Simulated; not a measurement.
Lattice thermal conductivity (direction average) of zinc blende ZnTe from the linearised phonon Boltzmann equation (three-phonon plus isotope scattering), r2SCAN density-functional theory (plane waves, PAW); third-order constants from a 54-atom supercell out to 5.6 Å, harmonic mesh 6×6×6, k mesh 6×6×6, scattering mesh 15×15×15. Dynamical quadrupoles are not included, which affects long acoustic waves in this non-centrosymmetric crystal.

```
T (K)  κ (W/m/K)
-----  ---------
200            ?
250         26.4
300         22.0
400         16.6
500         13.4
600         11.2
800         8.46
1000        6.81
```

### Question
Fit a power law y = A x^b to κ (y) against T (x) over the rows shown, predict the withheld row, and say how far to trust it.

### Answer
With u = ln x and v = ln y, the means are 6.203 and 2.606, Σ(u−ū)(v−v̄) = -1.488 and Σ(u−ū)² = 1.525, so the slope is -0.976 and the intercept 8.660. The largest residual of the fit is 0.071. At x = 200 it predicts 32.7; the computed value is 33.0, so the extrapolation misses by -0.3 (-0.8 %). The form of the fit is imposed, not derived, and one withheld row is a single test of it.

Computed at 300 K against measurement: lattice thermal conductivity 22 computed, 18 measured W/(m K) (+22 %; Cormac Toher, Corey Oses, Jose J. Plata et al., Physical Review Materials (2017), arXiv:1611.05714).  

The result is for a perfect infinite crystal and omits four-phonon processes.

No phase change or melting is allowed for: the numbers belong to this structure as given.

The program is a quantum-chemistry and plane-wave code.
